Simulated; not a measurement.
# AlMgH (singlet): wave-function methods side by side at scale of all distances = 0.896, cc-pVDZ, part 2 of 2

Gaussian basis; cc-pVDZ, core rule «outside noble gas», up to 10 orbitals frozen.

**8. CCSDT(Q) on UHF**

in.yaml

```yaml
crystal:
  periodic: [false, false, false]
  atoms:
    - {symbol: Al, position_ang: [0.000000, -0.050438, 1.216322]}
    - {symbol: Mg, position_ang: [0.000000, 0.000447, -1.375115]}
    - {symbol: H, position_ang: [0.000000, 1.339405, 0.599177]}
basis:
  gaussian: {orbitals: cc-pVDZ}
magnetization: {spin_polarized: true, initial_magnetization: 0}
correlation: {method: ccsdt_q, electrons: outside_noble_gas}
```

Run with:

```
dft run in.yaml --threads 1 --pin off --events-out ev --progress --plain --max-ram 2393MiB
```

Output, cut to the lines that bear on the results:

```text
Functional definition: HF
  name "HF"
  cite "Fock, Z. Phys. 61, 126 (1930) doi:10.1007/BF01340294"
  parent pbe
[...]
766 factors; integrals over basis functions are off by at most 2.0e-7 eV
[...]
mean field -12028.66574377 eV, -442.0453127610 hartree, gradient 2.5e-10 eV, S^2 0.583365; 15 other end points of the search recorded, 0 dependent functions left out
determinant -12028.66574377 eV, -442.0453127610 hartree, with singles and doubles -12031.64432135 eV, -442.1547734682 hartree
determinant -12027.16648569 eV, -441.9902160429 hartree, with singles and doubles -12029.94483647 eV, -442.0923185509 hartree
determinant -12026.99612207 eV, -441.9839552952 hartree, with singles and doubles -12030.00433910 eV, -442.0945052321 hartree
determinant -12026.54649753 eV, -441.9674318981 hartree, with singles and doubles -12029.46997050 eV, -442.0748675484 hartree
determinant -12028.66574376 eV, -442.0453127606 hartree, with singles and doubles -12031.64432394 eV, -442.1547735632 hartree
determinant -12028.66574377 eV, -442.0453127610 hartree, with singles and doubles -12031.65320388 eV, -442.1550998953 hartree
determinant -12028.66574376 eV, -442.0453127606 hartree, with singles and doubles -12031.65320354 eV, -442.1550998827 hartree
determinant -12028.49409127 eV, -442.0390046481 hartree, with singles and doubles -12031.69362861 eV, -442.1565854764 hartree
10 core orbitals not correlated: weight in the atoms' cores, before any rotation towards them, 1.000 or more for the frozen orbitals, at most 0.000 for the correlated occupied ones
reference -12028.66574376 eV, -442.0453127606 hartree; 3, 3 occupied and 28, 28 virtual orbitals, 766 factors
second order -1.94923492 eV of doubles, -0.00000000 eV of singles
cycle   1  -2.43086227 eV  change   -4.8e-1 eV  update   9.7e-2
[...]
cycle  22  -3.16083407 eV  change   -2.4e-7 eV  update   2.7e-7
perturbative correction -0.01035395 eV, -0.0003805008 hartree
Total energy: -12031.83693178 eV, -442.1618517711 hartree
```

It took 16 s on 1 thread of Arm Neoverse V1, shared host.

From the report: ⟨S²⟩ of the determinant 0.583 (pure singlet: 0.00); correlation -3.1712 eV; T1 0.135; largest double amplitude 0.23. The determinant of CCSDT(Q) (⟨S²⟩ 0.58) is far from a pure spin state, so its energy mixes those of several spin states; high orders of coupled cluster remove much of that, low ones don't.

**9. CASSCF and MRCISD+Q, 2 electrons in 2 orbitals**

Edit in.yaml of step 8 so:

```diff
@@ -8,3 +8,2 @@
   gaussian: {orbitals: cc-pVDZ}
-magnetization: {spin_polarized: true, initial_magnetization: 0}
-correlation: {method: ccsdt_q, electrons: outside_noble_gas}
+correlation: {method: fic_mrcisd_q, electrons: outside_noble_gas, active_space: {window: {electrons: 2, orbitals: 2}}}
```

Launched as before.

Output, cut to the lines that bear on the results:

```text
Functional definition: HF
  name "HF"
  cite "Fock, Z. Phys. 61, 126 (1930) doi:10.1007/BF01340294"
  parent pbe
[...]
388 factors; integrals over basis functions are off by at most 9.5e-4 eV
[...]
mean field -12028.49406117 eV, -442.0390035418 hartree, gradient 2.1e-6 eV, S^2 0.000000; 6 other end points of the search recorded, 0 dependent functions left out; unrestricted orbitals would lower it
reference -12028.49406117 eV, -442.0390035418 hartree; 13, 13 occupied and 28, 28 virtual orbitals, 388 factors
state -12028.97823125 eV, -442.0567964641 hartree
contracted CI cycle   1: correlation 0.00000000 eV, 0.0000000000 hartree, residual 9.68e0 eV
contracted CI cycle   2: correlation -2.47399868 eV, -0.0909177745 hartree, residual 1.70e0 eV
contracted CI cycle   3: correlation -2.57879044 eV, -0.0947688007 hartree, residual 6.26e-1 eV
contracted CI cycle   4: correlation -2.59405980 eV, -0.0953299392 hartree, residual 2.55e-1 eV
contracted CI cycle   5: correlation -2.59644553 eV, -0.0954176134 hartree, residual 9.85e-2 eV
contracted CI cycle   6: correlation -2.59683586 eV, -0.0954319576 hartree, residual 4.22e-2 eV
contracted CI cycle   7: correlation -2.59691200 eV, -0.0954347558 hartree, residual 1.87e-2 eV
contracted CI cycle   8: correlation -2.59692700 eV, -0.0954353071 hartree, residual 8.24e-3 eV
contracted CI cycle   9: correlation -2.59692985 eV, -0.0954354116 hartree, residual 3.44e-3 eV
contracted CI cycle  10: correlation -2.59693033 eV, -0.0954354293 hartree, residual 1.37e-3 eV
contracted CI cycle  11: correlation -2.59693040 eV, -0.0954354318 hartree, residual 4.68e-4 eV
state -12028.97823125 eV, -442.0567964641 hartree; corrected -12031.85329482 eV, -442.1624531015 hartree
Total energy: -12031.85329482 eV, -442.1624531015 hartree
```

Wall time 1.5 s (1 thread of Arm Neoverse V1, shared host).

From the report: 4 determinants; active occupations 1.84, 0.16.

**10. CASSCF and NEVPT2, 2 electrons in 2 orbitals**

Edit in.yaml of step 9 so:

```diff
@@ -8,2 +8,2 @@
   gaussian: {orbitals: cc-pVDZ}
-correlation: {method: fic_mrcisd_q, electrons: outside_noble_gas, active_space: {window: {electrons: 2, orbitals: 2}}}
+correlation: {method: sc_nevpt2, electrons: outside_noble_gas, active_space: {window: {electrons: 2, orbitals: 2}}}
```

Launched as before.

Output, cut to the lines that bear on the results:

```text
Functional definition: HF
  name "HF"
  cite "Fock, Z. Phys. 61, 126 (1930) doi:10.1007/BF01340294"
  parent pbe
[...]
388 factors; integrals over basis functions are off by at most 9.5e-4 eV
[...]
mean field -12028.49406117 eV, -442.0390035418 hartree, gradient 2.1e-6 eV, S^2 0.000000; 6 other end points of the search recorded, 0 dependent functions left out; unrestricted orbitals would lower it
reference -12028.49406117 eV, -442.0390035418 hartree; 13, 13 occupied and 28, 28 virtual orbitals, 388 factors
state -12028.97823125 eV, -442.0567964641 hartree
state -12028.97823125 eV, -442.0567964641 hartree; corrected -12031.01685598 eV, -442.1317145410 hartree
Total energy: -12031.01685598 eV, -442.1317145410 hartree
```

Run time: 1.4 s. Hardware: 1 thread of Arm Neoverse V1, shared host.

From the report: 4 determinants; active occupations 1.84, 0.16.

**11. Full CI**

Edit in.yaml of step 10 so:

```diff
@@ -8,2 +8,2 @@
   gaussian: {orbitals: cc-pVDZ}
-correlation: {method: sc_nevpt2, electrons: outside_noble_gas, active_space: {window: {electrons: 2, orbitals: 2}}}
+correlation: {method: fci, electrons: outside_noble_gas}
```

Same command.

Output, cut to the lines that bear on the results:

```text
Functional definition: HF
  name "HF"
  cite "Fock, Z. Phys. 61, 126 (1930) doi:10.1007/BF01340294"
  parent pbe
[...]
766 factors; integrals over basis functions are off by at most 2.0e-7 eV
[...]
mean field -12028.49409127 eV, -442.0390046481 hartree, gradient 2.2e-6 eV, S^2 0.000000; 6 other end points of the search recorded, 0 dependent functions left out; unrestricted orbitals would lower it
10 core orbitals not correlated: weight in the atoms' cores, before any rotation towards them, 1.000 or more for the frozen orbitals, at most 0.000 for the correlated occupied ones
reference -12028.49409127 eV, -442.0390046481 hartree; 3, 3 occupied and 28, 28 virtual orbitals, 766 factors
state -12031.83953007 eV, -442.1619472563 hartree
Total energy: -12031.83953007 eV, -442.1619472563 hartree
```

It took 64 s on 1 thread of Arm Neoverse V1, shared host; peak memory 1.1 GiB.

From the report: 10,116,793 determinants, symmetry A'.

**12. How many determinants matter**

Natural occupations of the FCI state about the gap (report; correlated orbitals 1 to 10): 1.952, 1.881, 1.810, 0.123, 0.064, 0.035, 0.034, 0.031, 0.017, 0.010. The count of effectively unpaired electrons, Σ n²(2 − n)², is 0.26; a single determinant of this spin has 0.

**13. Misses and costs**

The yardstick is full CI for this spin, exact in this basis with these frozen cores. Rows without a time are mean-field rows or come out of runs for another level: lower rungs of the coupled-cluster runs, CASSCF and MRCISD of the multireference runs, or the Hartree-Fock search.

Differences are taken before rounding.

```csv
method,energy from the lowest RHF (meV),from FCI (meV),time
RHF,0.0,+3345.5,
UHF,-171.6,+3173.8,
RMP2,-2383.5,+961.9,
UMP2,-2120.9,+1224.6,
CISD,-2981.5,+364.0,0.99 s
RCCSD,-3199.1,+146.4,
UCCSD,-3159.1,+186.4,
RCCSD(T),-3308.0,+37.4,0.93 s
UCCSD(T),-3288.0,+57.5,7 s
BCCD(T),-3308.0,+37.5,1.1 s
RCCSDT,-3336.3,+9.2,
UCCSDT,-3332.5,+13.0,
RCCSDT(Q),-3343.6,+1.8,2.4 s
UCCSDT(Q),-3342.9,+2.6,16 s
CASSCF pair,-484.2,+2861.3,
NEVPT2 pair,-2522.8,+822.7,1.4 s
MRCISD pair,-3081.1,+264.4,
MRCISD+Q pair,-3359.2,-13.8,1.5 s
FCI,-3345.5,0,64 s
```

Among the levels timed on like hardware and quicker than the yardstick, those that no quicker one beats, quickest first: RCCSD(T) (0.93 s, +37.4 meV); MRCISD+Q pair (1.5 s, -13.8 meV); RCCSDT(Q) (2.4 s, +1.8 meV).

**14. What came out**

What follows sums up all 2 parts.

```
                         quantity                                                                   value
          FCI from the RHF energy                                                              -3.3455 eV
                    RMP2 from FCI                                                              +961.9 meV
                    UMP2 from FCI                                                             +1224.6 meV
                   RCCSD from FCI                                                              +146.4 meV
                RCCSD(T) from FCI                                                               +37.4 meV
                UCCSD(T) from FCI                                                               +57.5 meV
               RCCSDT(Q) from FCI                                                                +1.8 meV
               UCCSDT(Q) from FCI                                                                +2.6 meV
             NEVPT2 pair from FCI                                                              +822.7 meV
           MRCISD+Q pair from FCI                                                               -13.8 meV
levels within 1 kcal/mol (43 meV)  RCCSD(T), BCCD(T), RCCSDT, UCCSDT, RCCSDT(Q), UCCSDT(Q), MRCISD+Q pair
                    T1 diagnostic                                                                   0.022
   effectively unpaired electrons                                                                    0.26
```

RCCSD(T) lands +37.4 meV from the yardstick (1.1 % of the correlation energy). CCSD(T) misses by +37.4 meV on the restricted determinant and by +57.5 meV on the unrestricted one; the two need not hold the same state or core. MRCISD+Q pair falls below full CI: the +Q correction isn't variational, and the cores differ from full CI's. The occupations show static correlation (0.26 effectively unpaired electrons where one determinant has 0). Of the multireference levels listed MRCISD+Q pair comes nearest in total energy (-13.8 meV), which doesn't show that its space is the better one. These misses are within one basis, not against nature.

For cost: RCCSDT(Q) gets within 1.8 meV in 2.4 s, where FCI took 64 s; the quickest level in the cost chart, RCCSD(T), takes 0.93 s and misses by 37.4 meV.
